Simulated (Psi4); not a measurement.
# C2H3N (acetonitrile) at BLYP/def2-TZVP

What is the vertical ionisation energy of C2H3N (acetonitrile) at BLYP/def2-TZVP? 

The results are computed with Psi4 1.11.

2 further runs of the same task are left out: 2 set aside as unsound or not needed.

**What was measured.**

NIST CCCBDB quotes, for the gas: dipole moment 3.92 D.

The runs below are set against these values where they give the same quantity.

### Step 1. The system as given

C2H3N: 6 atoms, total charge 0, spin state singlet. As SMILES, `CC#N`. The shape is that of a PBE0-D4/def2-TZVP optimisation.

Bond lengths: C1–C2 1.449 Å, C2–N3 1.149 Å, C1–H4 1.091 Å, C1–H5 1.091 Å, C1–H6 1.091 Å. Angles: C1–C2–N3 180.0°, C2–C1–H4 110.1°, C2–C1–H5 110.1°, C2–C1–H6 110.1°, H4–C1–H5 108.8°, H4–C1–H6 108.8°, H5–C1–H6 108.8°.

### Step 2. Energy and gradient at BLYP/def2-TZVP

c2h3n.dat

```
memory 2200 mb

molecule mol {
  0 1
  C     -0.53089966     0.63362517    -0.40491162
  C      1.04864682    -1.25139554     0.79988327
  N      2.30094943    -2.74607442     1.75496975
  H      0.21943500     1.10125680    -2.26735010
  H     -2.45101258    -0.08494319    -0.62213563
  H     -0.58711901     2.34751228     0.73954432
  units bohr
  symmetry c1
  no_reorient
  no_com
}

set globals {
  reference rks
  puream true
  e_convergence 1e-09
  d_convergence 1e-08
  scf_type pk
  dft_radial_points 99
  dft_spherical_points 590
}

E, wfn = gradient('blyp/def2-TZVP', return_wfn=True)
oeprop(wfn, 'LOWDIN_CHARGES', 'QUADRUPOLE', 'DIPOLE', title='BLYP')
```

Started as:

```bash
$ psi4 -n 1 c2h3n.dat c2h3n.out
```

c2h3n.out:

```text
[...]
  Running in c1 symmetry.
[...]
  Nuclear repulsion =   58.755196711164928
[...]
  Multiplicity = 1
[...]
  Nalpha       = 11
  Nbeta        = 11
[...]
    Number of basis functions: 111
[...]
   @RKS iter   1:  -132.35670172512474   -2.19652e-01   8.37254e-03 DIIS/ADIIS
[...]
   @RKS iter  10:  -132.76187779211412   -5.86624e-11   9.23795e-09 DIIS
[...]
    Orbital Energies [Eh]
    ---------------------
    Doubly Occupied:
       1A    -13.998814     2A     -9.959267     3A     -9.944153
       4A     -0.822377     5A     -0.706581     6A     -0.465707
       7A     -0.419239     8A     -0.419238     9A     -0.308190
      10A     -0.292661    11A     -0.292659
[...]
  @RKS Final Energy:  -132.76187779211412
   => Energetics <=
    Nuclear Repulsion Energy =             58.7551967111649276
    One-Electron Energy =                -294.2501378799767622
    Two-Electron Energy =                 121.5220548242477605
    DFT Exchange-Correlation Energy =     -18.7889914475500390
    Empirical Dispersion Energy =           0.0000000000000000
    VV10 Nonlocal Energy =                  0.0000000000000000
    Total Energy =                       -132.7618777921141202
[...]
  -Total Gradient:
     Atom            X                  Y                   Z
    ------   -----------------  -----------------  -----------------
       1        0.001266837928    -0.001508013080     0.000968251214
       2        0.011321743457    -0.013513662031     0.008634553505
       3       -0.016383903307     0.019552270051    -0.012496906467
       4       -0.000835222602    -0.001474885059     0.003777318741
       5        0.004006950247     0.000675248294     0.000794609431
       6        0.000623842700    -0.003731093743    -0.001677768112
[...]
 Multipole Moments:
 ------------------------------------------------------------------------------------
     Multipole            Electronic (a.u.)      Nuclear  (a.u.)        Total (a.u.)
 ------------------------------------------------------------------------------------
 L = 1.  Multiply by 2.5417464519 to convert [e a0] to [Debye]
 Dipole X            :        -17.2856602           16.3944324           -0.8912278
 Dipole Y            :         20.6289543          -19.5653173            1.0636370
 Dipole Z            :        -13.1844301           12.5046767           -0.6797534
 Magnitude           :                                                    1.5452104
 L = 2.  Multiply by 1.3450342976 to convert [e a0^2] to [Debye ang]
 Quadrupole XX       :        -67.0993879           51.7499887          -15.3493992
 Quadrupole XY       :         57.6142167          -55.0504466            2.5637701
[...]
```

It took 32 s on 1 thread of Intel Xeon Platinum 8259CL at 2.50GHz (Skylake/Cascade Lake), shared host; peak memory 0.83 GiB.

### Step 3. The doublet cation at the same level

run.py

```python
import numpy as np
from ase.calculators.psi4 import Psi4
from ase import Atoms

a = Atoms(['C', 'C', 'N', 'H', 'H', 'H'], positions=[
    [-0.280940, 0.335300, -0.214270],
    [0.554920, -0.662210, 0.423280],
    [1.217610, -1.453160, 0.928690],
    [0.116120, 0.582760, -1.199830],
    [-1.297020, -0.044950, -0.329220],
    [-0.310690, 1.242250, 0.391350],
])
calc = Psi4(atoms=a, method='blyp', basis='def2-TZVP', memory='2200MB', num_threads=1, charge=1, multiplicity=2, label='calc', reference='uks')
calc.psi4.set_options({'puream': True, 'e_convergence': 1e-09, 'd_convergence': 1e-08, 'scf_type': 'pk', 'dft_radial_points': 99, 'dft_spherical_points': 590, 'maxiter': 100})
a.calc = calc

forces = a.get_forces()
print(f'energy: {a.get_potential_energy():.6f} eV')
print('forces / eV A^-1')
print(np.round(forces, 5))
```

Started as:

```bash
$ python run.py
```

calc.dat, shortened:

```text
[...]
  Running in c1 symmetry.
[...]
  Nuclear repulsion =   58.755196754850189
[...]
  Multiplicity = 2
[...]
  Nalpha       = 11
  Nbeta        = 10
[...]
    Number of basis functions: 111
[...]
   @UKS iter   1:  -132.09377967298988    4.32699e-02   6.43472e-03 ADIIS/DIIS
[...]
   @UKS iter  24:  -132.32051322408896   -7.10543e-13   2.45295e-09 DIIS
[...]
   @S^2 Observed:                7.519321929E-01
[...]
  @UKS Final Energy:  -132.32051322408896
   => Energetics <=
    Nuclear Repulsion Energy =             58.7551967548501892
    One-Electron Energy =                -287.3885711054357444
    Two-Electron Energy =                 114.7735778978911299
    DFT Exchange-Correlation Energy =     -18.4607167713945550
    Empirical Dispersion Energy =           0.0000000000000000
    VV10 Nonlocal Energy =                  0.0000000000000000
    Total Energy =                       -132.3205132240889554
[...]
 Multipole Moments:
 ------------------------------------------------------------------------------------
     Multipole            Electronic (a.u.)      Nuclear  (a.u.)        Total (a.u.)
 ------------------------------------------------------------------------------------
 L = 1.  Multiply by 2.5417464519 to convert [e a0] to [Debye]
 Dipole X            :          1.8013142           -2.6916652           -0.8903509
 Dipole Y            :         -2.2050914            3.2122445            1.0071531
 Dipole Z            :          1.3339721           -2.0530444           -0.7190723
 Magnitude           :                                                    1.5245153
[...]
  -Total Gradient:
     Atom            X                  Y                   Z
    ------   -----------------  -----------------  -----------------
       1       -0.027895193892     0.006880066734    -0.040326347136
       2        0.089428573627    -0.104692790939     0.069678072722
       3       -0.075580178506     0.090336503227    -0.057549590065
       4       -0.000965736180     0.002321701350     0.021576500630
       5        0.015809203473     0.009774026801     0.011241830511
       6       -0.000796493404    -0.004619570957    -0.004620464256
[...]
```

The script printed:

```text
energy: -3600.624564 eV
forces / eV A^-1
[[ 1.43443 -0.35379  2.07366]
 [-4.5986   5.38352 -3.58299]
 [ 3.88649 -4.64529  2.95932]
 [ 0.04966 -0.11939 -1.10951]
 [-0.81294 -0.5026  -0.57808]
 [ 0.04096  0.23755  0.23759]]
```

It took 76 s on 1 thread of Intel Xeon Platinum 8259CL at 2.50GHz (Skylake/Cascade Lake), shared host; peak memory 0.85 GiB.

### Step 4. Summary of results

Level: BLYP/def2-TZVP.

| quantity | value |
| --- | --- |
| singlet C2H3N: total energy | -132.76188 Eh |
| singlet C2H3N: dipole moment | 3.93 D |
| singlet C2H3N: HOMO energy | -7.96 eV |
| singlet C2H3N: LUMO energy | -0.10 eV |
| singlet C2H3N: HOMO–LUMO gap | 7.86 eV |
| singlet C2H3N: largest force on an atom | 1.461 eV/Å |
| doublet cation: total energy | -132.32051 Eh |
| doublet cation: HOMO energy (highest over α and β) | -16.29 eV |
| doublet cation: LUMO energy (lowest over α and β) | -15.99 eV |
| doublet cation: ⟨S²⟩ | 0.752 |
| doublet cation: largest force on an atom | 7.935 eV/Å |
| vertical ionisation energy (to the doublet cation) | 12.010 eV |

In words: The vertical ionisation energy comes to 12.01 eV (277 kcal/mol). The largest force (singlet C2H3N) is 1.46 eV/Å: the shape isn't a stationary point for this species at this level. −ε(HOMO) before ionisation, 7.96 eV, is 4.05 eV below this ionisation energy. At BLYP/def2-TZVP: The measured dipole moment is 3.92 D (NIST CCCBDB); the computed value is within 0.01 D.
